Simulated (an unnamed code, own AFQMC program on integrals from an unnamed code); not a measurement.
# AlN (singlet): AFQMC on the coupled-cluster ladder at distance Al1–N2 = 1.985 Å, 6-31G

Aim: compute AlN (singlet) with auxiliary-field quantum Monte Carlo on the same integrals as coupled cluster, and set the energies side by side.

Computed with the unnamed code, Gaussian basis, and an in-house AFQMC program on its integrals; all values are calculated. Level: 6-31G, frozen cores.

The runs, in order: Full CI; PBE (unrestricted); CCSD(T) on RHF; r2SCAN (unrestricted); PBE0 (unrestricted); B3LYP (unrestricted); Full CI; wB97M-V (unrestricted); B2PLYP (unrestricted); CCSDT(Q) on RHF; CCSDTQ on RHF; Phaseless AFQMC, CISD trial on RHF; Phaseless AFQMC, single-determinant trial on RHF; Free-projection AFQMC, CISD trial on RHF; Phaseless AFQMC, CID trial on RHF; UHF; CCSD(T) on UHF; Full CI in the symmetry of the determinant; CCSDT(Q) on UHF; CCSDTQ on UHF; Phaseless AFQMC, CISD trial on UHF; Phaseless AFQMC, single-determinant trial on UHF; Phaseless AFQMC, CISD trial on UHF; Phaseless AFQMC, CID trial on UHF.

11 further runs of the same task are left out: 1 for a known fault of the program, 10 that didn't finish.

### 1 The geometry

The geometry derives from a PBE0/def2-TZVP stationary point (not a proven minimum). One bond is set to the value named and the two fragments are kept rigid.

2 atoms, charge 0, spin multiplicity 1.

Atoms are counted from 1 here; the program's logs count them from 0.

Bond lengths: Al1–N2 1.985 Å.

Coordinates:

```csv
atom,x (Å),y (Å),z (Å)
Al1,0.0000,0.0000,0.0000
N2,0.0000,0.0000,1.9850
```

### 2 Full CI

File in.yaml:

```yaml
crystal:
  periodic: [false, false, false]
  atoms:
    - {symbol: Al, position_ang: [0.000000, 0.000000, 0.000000]}
    - {symbol: N, position_ang: [0.000000, 0.000000, 1.985000]}
basis:
  gaussian: {orbitals: 6-31G}
correlation: {method: fci, electrons: outside_noble_gas}
```

Command:

```
dft run in.yaml --threads 1 --pin off --events-out ev --progress --plain --max-ram 16896MiB --backend cuda --devices 0, --max-vram 18GiB
```

The program printed (excerpt; [...] marks lines left out):

```text
Functional definition: HF
  name "HF"
  cite "Fock, Z. Phys. 61, 126 (1930) doi:10.1007/BF01340294"
  parent pbe
[...]
453 factors; integrals over basis functions are off by at most 1.4e-7 eV
[...]
mean field -8058.86016877 eV, -296.1576487106 hartree, gradient 1.7e-6 eV, S^2 0.000000; 10 other end points of the search recorded, 0 dependent functions left out; unrestricted orbitals would lower it
[...]
determinant -8058.86016877 eV, -296.1576487106 hartree, with singles and doubles -8062.31243255 eV, -296.2845170646 hartree
determinant -8057.73265974 eV, -296.1162135181 hartree, with singles and doubles -8062.74664549 eV, -296.3004740960 hartree
[...]
determinant -8057.73265974 eV, -296.1162135181 hartree, with singles and doubles -8062.77453231 eV, -296.3014989174 hartree
unrestricted determinant -8060.47761905 eV, -296.2170889120 hartree, S^2 1.0000
6 core orbitals not correlated: weight in the atoms' cores, before any rotation towards them, 1.000 or more for the frozen orbitals, at most 0.000 for the correlated occupied ones
reference -8058.86016877 eV, -296.1576487106 hartree; 4, 4 occupied and 12, 12 virtual orbitals, 453 factors
state -8063.25638073 eV, -296.3192065203 hartree
6 core orbitals not correlated: weight in the atoms' cores, before any rotation towards them, 1.000 or more for the frozen orbitals, at most 0.000 for the correlated occupied ones
state -8063.25774728 eV, -296.3192567401 hartree
Total energy: -8063.25774728 eV, -296.3192567401 hartree
```

Run time: 30 s. Hardware: 1 × NVIDIA H100 80GB HBM3 with 1 thread of AMD EPYC 7R13 (Zen 3), shared host.

From the report: 828,944 determinants, symmetry A1.

### 3 PBE (unrestricted)

in.yaml: that of step 2 with these lines changed.

```diff
@@ -7,2 +7,4 @@
   gaussian: {orbitals: 6-31G}
-correlation: {method: fci, electrons: outside_noble_gas}
+magnetization: {spin_polarized: true, initial_magnetization: 0}
+hamiltonian: {xc: {name: PBE}}
+output: {orbitals: {seedname: orbitals}}
```

Command:

```
dft run in.yaml --threads 1 --pin off --events-out ev --progress --plain --max-ram 5632MiB --backend cpu
```

The program printed (excerpt; [...] marks lines left out):

```text
Functional definition: PBE
  name "PBE"
  cite "Perdew, Burke & Ernzerhof, Phys. Rev. Lett. 77, 3865 (1996) doi:10.1103/PhysRevLett.77.3865"
  parent pbe
[...]
270 factors; integrals over basis functions are off by at most 1.1e-4 eV
[...]
mean field -8076.05607290 eV, -296.7895865316 hartree, gradient 6.3e-6 eV, S^2 1.013818; 19 other end points of the search recorded, 0 dependent functions left out
reference -8076.05610170 eV, -296.7895875901 hartree; 10, 10 occupied and 12, 12 virtual orbitals, 270 factors
Total energy: -8076.05610170 eV, -296.7895875901 hartree
```

Wall time 2.9 s (1 thread of AMD EPYC 7R13 (Zen 3), shared host).

From the report: ⟨S²⟩ of the determinant 1.014 (pure singlet: 0.00). The determinant is far from a pure spin state, so its energy mixes those of several spin states (harmless only where they are near-degenerate, as at dissociation).

### 4 CCSD(T) on RHF

File in.yaml:

```yaml
crystal:
  periodic: [false, false, false]
  atoms:
    - {symbol: Al, position_ang: [0.000000, 0.000000, 0.000000]}
    - {symbol: N, position_ang: [0.000000, 0.000000, 1.985000]}
basis:
  gaussian: {orbitals: 6-31G}
magnetization: {spin_polarized: false}
correlation: {method: ccsd_t, electrons: outside_noble_gas, hamiltonian_folder: ham}
```

Command:

```
dft run in.yaml --threads 1 --pin off --events-out ev --progress --plain --max-ram 16896MiB --backend cuda --devices 0, --max-vram 18GiB
```

The program printed (excerpt; [...] marks lines left out):

```text
Functional definition: HF
  name "HF"
  cite "Fock, Z. Phys. 61, 126 (1930) doi:10.1007/BF01340294"
  parent pbe
[...]
270 factors; integrals over basis functions are off by at most 1.1e-4 eV
[...]
mean field -8058.86010159 eV, -296.1576462420 hartree, gradient 1.6e-6 eV, S^2 0.000000; 10 other end points of the search recorded, 0 dependent functions left out; unrestricted orbitals would lower it
[...]
6 core orbitals not correlated: weight in the atoms' cores, before any rotation towards them, 1.000 or more for the frozen orbitals, at most 0.000 for the correlated occupied ones
reference -8057.73258756 eV, -296.1162108654 hartree; 4, 4 occupied and 12, 12 virtual orbitals, 270 factors
second order -3.51710277 eV of doubles, -0.00000000 eV of singles
cycle   1  -5.04185467 eV  change    9.4e-8 eV  update   1.7e-6
perturbative correction -0.50957266 eV, -0.0187264497 hartree
Total energy: -8063.28401488 eV, -296.3202220567 hartree
```

It took 7.5 s on 1 × NVIDIA H100 80GB HBM3 with 1 thread of AMD EPYC 7R13 (Zen 3), shared host.

From the report: correlation -5.5514 eV; T1 0.147; largest double amplitude 0.17.

This run also writes the integrals to the folder ham.

### 5 r2SCAN (unrestricted)

File in.yaml:

```yaml
crystal:
  periodic: [false, false, false]
  atoms:
    - {symbol: Al, position_ang: [0.000000, 0.000000, 0.000000]}
    - {symbol: N, position_ang: [0.000000, 0.000000, 1.985000]}
basis:
  gaussian: {orbitals: 6-31G}
magnetization: {spin_polarized: true, initial_magnetization: 0}
hamiltonian: {xc: {name: r2SCAN}}
```

Command:

```
dft run in.yaml --threads 1 --pin off --events-out ev --progress --plain --max-ram 5632MiB --backend cpu
```

The program printed (excerpt; [...] marks lines left out):

```text
Functional definition: r2SCAN
  name "r2SCAN"
  cite "Furness, Kaplan, Ning, Perdew & Sun, J. Phys. Chem. Lett. 11, 8208 (2020) doi:10.1021/acs.jpclett.0c02405"
  cite "Furness, Kaplan, Ning, Perdew & Sun, J. Phys. Chem. Lett. 11, 9248 (2020) doi:10.1021/acs.jpclett.0c03077"
  parent r2scan
[...]
270 factors; integrals over basis functions are off by at most 1.1e-4 eV
[...]
mean field -8079.76353463 eV, -296.9258332371 hartree, gradient 1.4e-6 eV, S^2 1.023821; 18 other end points of the search recorded, 0 dependent functions left out
reference -8079.76354719 eV, -296.9258336988 hartree; 10, 10 occupied and 12, 12 virtual orbitals, 270 factors
Total energy: -8079.76354719 eV, -296.9258336988 hartree
```

Run time: 7.5 s. Hardware: 1 thread of AMD EPYC 7R13 (Zen 3), shared host.

From the report: ⟨S²⟩ of the determinant 1.024 (pure singlet: 0.00). The determinant is far from a pure spin state, so its energy mixes those of several spin states (harmless only where they are near-degenerate, as at dissociation).

### 6 PBE0 (unrestricted)

in.yaml: that of step 5 with these lines changed.

```diff
@@ -8,2 +8,3 @@
 magnetization: {spin_polarized: true, initial_magnetization: 0}
-hamiltonian: {xc: {name: r2SCAN}}
+hamiltonian: {xc: {name: PBE0}}
+output: {orbitals: {seedname: orbitals}}
```

The command is unchanged.

The program printed (excerpt; [...] marks lines left out):

```text
Functional definition: PBE0
  name "PBE0"
  cite "Adamo & Barone, J. Chem. Phys. 110, 6158 (1999) doi:10.1063/1.478522"
  cite "Perdew, Burke & Ernzerhof, Phys. Rev. Lett. 77, 3865 (1996) doi:10.1103/PhysRevLett.77.3865"
  parent pbe
[...]
270 factors; integrals over basis functions are off by at most 1.1e-4 eV
[...]
mean field -8076.45653791 eV, -296.8043033492 hartree, gradient 2.6e-6 eV, S^2 1.000000; 9 other end points of the search recorded, 0 dependent functions left out
reference -8076.45655857 eV, -296.8043041085 hartree; 10, 10 occupied and 12, 12 virtual orbitals, 270 factors
Total energy: -8076.45655857 eV, -296.8043041085 hartree
```

It took 3 s on 1 thread of AMD EPYC 7R13 (Zen 3), shared host.

From the report: ⟨S²⟩ of the determinant 1.000 (pure singlet: 0.00). The determinant is far from a pure spin state, so its energy mixes those of several spin states (harmless only where they are near-degenerate, as at dissociation).

### 7 B3LYP (unrestricted)

in.yaml: that of step 6 with these lines changed.

```diff
@@ -8,3 +8,2 @@
 magnetization: {spin_polarized: true, initial_magnetization: 0}
-hamiltonian: {xc: {name: PBE0}}
-output: {orbitals: {seedname: orbitals}}
+hamiltonian: {xc: {name: B3LYP}}
```

Launched as before.

The program printed (excerpt; [...] marks lines left out):

```text
Functional definition: B3LYP
  name "B3LYP"
  cite "Stephens, Devlin, Chabalowski & Frisch, J. Phys. Chem. 98, 11623 (1994) doi:10.1021/j100096a001"
  cite "Becke, Phys. Rev. A 38, 3098 (1988) doi:10.1103/PhysRevA.38.3098"
  cite "Lee, Yang & Parr, Phys. Rev. B 37, 785 (1988) doi:10.1103/PhysRevB.37.785"
  cite "Vosko, Wilk & Nusair, Can. J. Phys. 58, 1200 (1980) doi:10.1139/p80-159"
[...]
270 factors; integrals over basis functions are off by at most 1.1e-4 eV
[...]
mean field -8081.96889908 eV, -297.0068788858 hartree, gradient 2.1e-6 eV, S^2 1.006113; 15 other end points of the search recorded, 0 dependent functions left out
reference -8081.96907171 eV, -297.0068852300 hartree; 10, 10 occupied and 12, 12 virtual orbitals, 270 factors
Total energy: -8081.96907171 eV, -297.0068852300 hartree
```

It took 4.7 s on 1 thread of AMD EPYC 7R13 (Zen 3), shared host.

From the report: ⟨S²⟩ of the determinant 1.006 (pure singlet: 0.00). The determinant is far from a pure spin state, so its energy mixes those of several spin states (harmless only where they are near-degenerate, as at dissociation).

### 8 Full CI

File in.yaml:

```yaml
hamiltonian:
  integrals:
    folder: ../ham
correlation: {method: fci}
```

Command:

```
dft run in.yaml --threads 1 --pin off --events-out ev --progress --plain --max-ram 16896MiB --backend cuda --devices 0, --max-vram 18GiB
```

The program printed:

```text
Functional definition: HF
  name "HF"
  cite "Fock, Z. Phys. 61, 126 (1930) doi:10.1007/BF01340294"
  parent pbe
  exchange = exact_x
  correlation = 0
reference -8057.73258756 eV, -296.1162108654 hartree; 4, 4 occupied and 12, 12 virtual orbitals, 270 factors
state -8063.25766026 eV, -296.3192535422 hartree
Total energy: -8063.25766026 eV, -296.3192535422 hartree
```

Wall time 16 s (1 × NVIDIA H100 80GB HBM3 with 1 thread of AMD EPYC 7R13 (Zen 3), shared host).

From the report: 828,944 determinants.

### 9 wB97M-V (unrestricted)

File in.yaml:

```yaml
crystal:
  periodic: [false, false, false]
  atoms:
    - {symbol: Al, position_ang: [0.000000, 0.000000, 0.000000]}
    - {symbol: N, position_ang: [0.000000, 0.000000, 1.985000]}
basis:
  gaussian: {orbitals: 6-31G}
magnetization: {spin_polarized: true, initial_magnetization: 0}
hamiltonian: {xc: {name: wB97M-V}}
output: {orbitals: {seedname: orbitals}}
```

Command:

```
dft run in.yaml --threads 1 --pin off --events-out ev --progress --plain --max-ram 5632MiB --backend cpu
```

The program printed (excerpt; [...] marks lines left out):

```text
Functional definition: wB97M-V
  name "wB97M-V"
  cite "Mardirossian & Head-Gordon, J. Chem. Phys. 144, 214110 (2016) doi:10.1063/1.4952647"
  cite "Becke, J. Chem. Phys. 107, 8554 (1997) doi:10.1063/1.475007"
  cite "Vydrov & Van Voorhis, J. Chem. Phys. 133, 244103 (2010) doi:10.1063/1.3521275"
  # Of w^i u^j: cxij and so on, Table III.
[...]
  gx(w, u) = 1 - cx + cx01*u + cx10*w
[...]
270 factors; integrals over basis functions are off by at most 1.1e-4 eV
108 factors; integrals over basis functions are off by at most 2.4e-6 eV
[...]
mean field -8080.51968293 eV, -296.9536211746 hartree, gradient 3.0e-6 eV, S^2 1.000000; 6 other end points of the search recorded, 0 dependent functions left out
reference -8080.51971530 eV, -296.9536223642 hartree; 10, 10 occupied and 12, 12 virtual orbitals, 270 factors
Total energy: -8080.51971530 eV, -296.9536223642 hartree
```

Wall time 6 s (1 thread of AMD EPYC 7R13 (Zen 3), shared host).

From the report: ⟨S²⟩ of the determinant 1.000 (pure singlet: 0.00). The determinant is far from a pure spin state, so its energy mixes those of several spin states (harmless only where they are near-degenerate, as at dissociation).

### 10 B2PLYP (unrestricted)

in.yaml: that of step 9 with these lines changed.

```diff
@@ -8,3 +8,3 @@
 magnetization: {spin_polarized: true, initial_magnetization: 0}
-hamiltonian: {xc: {name: wB97M-V}}
-output: {orbitals: {seedname: orbitals}}
+hamiltonian: {xc: {name: B2PLYP}}
+correlation: {electrons: outside_noble_gas}
```

Launched as before.

The program printed (excerpt; [...] marks lines left out):

```text
Functional definition: B2PLYP
  name "B2PLYP"
  cite "Grimme, J. Chem. Phys. 124, 034108 (2006) doi:10.1063/1.2148954"
  cite "Becke, Phys. Rev. A 38, 3098 (1988) doi:10.1103/PhysRevA.38.3098"
  cite "Lee, Yang & Parr, Phys. Rev. B 37, 785 (1988) doi:10.1103/PhysRevB.37.785"
[...]
270 factors; integrals over basis functions are off by at most 1.1e-4 eV
[...]
mean field -8075.39543287 eV, -296.7653084583 hartree, gradient 1.8e-6 eV, S^2 1.000000; 11 other end points of the search recorded, 0 dependent functions left out
6 core orbitals not correlated: weight in the atoms' cores, before any rotation towards them, 1.000 or more for the frozen orbitals, at most 0.000 for the correlated occupied ones
reference -8075.39554007 eV, -296.7653123980 hartree; 4, 4 occupied and 12, 12 virtual orbitals, 270 factors
second order -3.03984919 eV of doubles, -0.00000000 eV of singles
Total energy: -8076.21629936 eV, -296.7954747453 hartree
```

Wall time 2.3 s (1 thread of AMD EPYC 7R13 (Zen 3), shared host).

From the report: ⟨S²⟩ of the determinant 1.000 (pure singlet: 0.00). The determinant is far from a pure spin state, so its energy mixes those of several spin states (harmless only where they are near-degenerate, as at dissociation).

### 11 CCSDT(Q) on RHF

File in.yaml:

```yaml
crystal:
  periodic: [false, false, false]
  atoms:
    - {symbol: Al, position_ang: [0.000000, 0.000000, 0.000000]}
    - {symbol: N, position_ang: [0.000000, 0.000000, 1.985000]}
basis:
  gaussian: {orbitals: 6-31G}
magnetization: {spin_polarized: false}
correlation: {method: ccsdt_q, electrons: outside_noble_gas}
```

Command:

```
dft run in.yaml --threads 1 --pin off --events-out ev --progress --plain --max-ram 16896MiB --backend cuda --devices 0, --max-vram 18GiB
```

The program printed (excerpt; [...] marks lines left out):

```text
Functional definition: HF
  name "HF"
  cite "Fock, Z. Phys. 61, 126 (1930) doi:10.1007/BF01340294"
  parent pbe
[...]
453 factors; integrals over basis functions are off by at most 1.4e-7 eV
[...]
mean field -8058.86016877 eV, -296.1576487106 hartree, gradient 1.7e-6 eV, S^2 0.000000; 10 other end points of the search recorded, 0 dependent functions left out; unrestricted orbitals would lower it
[...]
second order -3.51712917 eV of doubles, -0.00000000 eV of singles
cycle   1  -3.69778280 eV  change   -1.8e-1 eV  update   2.0e-1
[...]
cycle  27  -5.50291752 eV  change   -8.4e-7 eV  update   7.7e-7
perturbative correction -0.20429519 eV, -0.0075077099 hartree
WARN: the results are in doubt because among natural orbitals full CI differs from the method by +0.161 eV
Total energy: -8063.43987245 eV, -296.3259497168 hartree
In doubt: among natural orbitals full CI differs from the method by +0.161 eV
```

It took 10 s on 1 × NVIDIA H100 80GB HBM3 with 1 thread of AMD EPYC 7R13 (Zen 3), shared host.

From the report: correlation -5.7072 eV; T1 0.161; largest double amplitude 0.25. The program marks this result as in doubt; its last lines say why.

### 12 CCSDTQ on RHF

in.yaml: that of step 11 with these lines changed.

```diff
@@ -8,2 +8,2 @@
 magnetization: {spin_polarized: false}
-correlation: {method: ccsdt_q, electrons: outside_noble_gas}
+correlation: {method: ccsdtq, electrons: outside_noble_gas}
```

The command is unchanged.

The program printed (excerpt; [...] marks lines left out):

```text
Functional definition: HF
  name "HF"
  cite "Fock, Z. Phys. 61, 126 (1930) doi:10.1007/BF01340294"
  parent pbe
[...]
453 factors; integrals over basis functions are off by at most 1.4e-7 eV
[...]
mean field -8058.86016877 eV, -296.1576487106 hartree, gradient 1.7e-6 eV, S^2 0.000000; 10 other end points of the search recorded, 0 dependent functions left out; unrestricted orbitals would lower it
[...]
6 core orbitals not correlated: weight in the atoms' cores, before any rotation towards them, 1.000 or more for the frozen orbitals, at most 0.000 for the correlated occupied ones
reference -8057.73265974 eV, -296.1162135181 hartree; 4, 4 occupied and 12, 12 virtual orbitals, 453 factors
second order -3.51712917 eV of doubles, -0.00000000 eV of singles
cycle   1  -3.69778292 eV  change   -1.8e-1 eV  update   2.0e-1
[...]
cycle   5  -5.52621381 eV  change    1.1e-7 eV  update   1.3e-7
Total energy: -8063.25887355 eV, -296.3192981299 hartree
```

Wall time 14 s (1 × NVIDIA H100 80GB HBM3 with 1 thread of AMD EPYC 7R13 (Zen 3), shared host).

From the report: correlation -5.5262 eV; T1 0.158; largest double amplitude 0.25.

### 13 Phaseless AFQMC, CISD trial on RHF

It reads the integrals that the CCSD(T) run on this determinant wrote.

Command:

```
afqmc ham --method phaseless --trial cisd --walkers 4000 --populations 20 --least-time 60 --time-step 0.005 --steps-per-block 50 --equilibration-blocks 28 --max-blocks 4000 --target-error 0.00017 --factor-cut 1e-05 --seed 736 --release-times 0.24,0.51,0.99,1.62,2.4 --release-step 0.03 --release-every 3 --taylor-order 6
```

The program printed:

```text
orbitals 16  electrons 4 4  factors 87 of 270
reference energy -296.11621087 Eh
CCSD correlation -0.18528498 Eh in 18 cycles, weight of the determinant in the CISD state 0.5351
energy of the start -296.301488 Eh
 block  time / (1/Eh)  mean weight  energy / Eh
     1     0.250  0.9999  -296.300439
     2     0.500  1.0001  -296.301630
     3     0.750  0.9999  -296.303085
     4     1.000  1.0001  -296.304631
     5     1.250  0.9999  -296.306206
     6     1.500  1.0001  -296.307318
     7     1.750  1.0000  -296.307343
     8     2.000  0.9999  -296.307880
     9     2.250  1.0001  -296.308958
    10     2.500  1.0000  -296.310388
    12     3.000  1.0000  -296.311578
    23     5.750  1.0000  -296.314893
    34     8.500  1.0001  -296.314175
    45    11.250  1.0003  -296.311761
    56    14.000  1.0001  -296.312240
    67    16.750  1.0001  -296.311631
    78    19.500  1.0003  -296.312167
    89    22.250  1.0000  -296.311018
   100    25.000  1.0001  -296.313443
   111    27.750  1.0000  -296.312419
   122    30.500  1.0003  -296.313717
   133    33.250  1.0003  -296.316513
   144    36.000  0.9998  -296.312579
   155    38.750  1.0004  -296.312207
   166    41.500  1.0001  -296.311179
   177    44.250  1.0002  -296.312833
   188    47.000  0.9999  -296.308423
   199    49.750  1.0000  -296.311133
   210    52.500  1.0000  -296.312963
   221    55.250  0.9994  -296.315819
   232    58.000  0.9998  -296.314924
   243    60.750  0.9999  -296.312643
   254    63.500  1.0002  -296.312266
   265    66.250  0.9999  -296.311004
   276    69.000  0.9998  -296.309113
   287    71.750  0.9995  -296.310176
   298    74.500  1.0003  -296.312014
   309    77.250  0.9998  -296.310399
   320    80.000  0.9996  -296.311800
   331    82.750  0.9999  -296.312994
   342    85.500  1.0000  -296.316819
   353    88.250  0.9998  -296.314256
   364    91.000  0.9999  -296.312120
   375    93.750  1.0000  -296.311186
   386    96.500  0.9998  -296.312192
   397    99.250  0.9995  -296.312585
   408   102.000  0.9998  -296.310394
   419   104.750  1.0003  -296.312397
   430   107.500  0.9998  -296.312548
   441   110.250  1.0002  -296.312419
   452   113.000  1.0001  -296.311955
   463   115.750  0.9998  -296.312365
error from the spread of 20 populations
released: time / (1/Eh)  energy / Eh  error  mean overlap
  0.24  -296.313266  0.000189  0.9996
  0.51  -296.313814  0.000169  1.0000
  0.99  -296.314748  0.000148  1.0004
  1.62  -296.315557  0.000176  1.0033
  2.40  -296.315868  0.000285  1.0085
energy -296.312476 +/- 0.000169 Eh
```

Hardware: 1 × NVIDIA H100 80GB HBM3 with 2 threads of AMD EPYC 7R13 (Zen 3), shared host.

Energy -8063.0732 ± 0.0046 eV. Caveats: constraint bias not in the error.

(Part 1 of 3 ends here.)
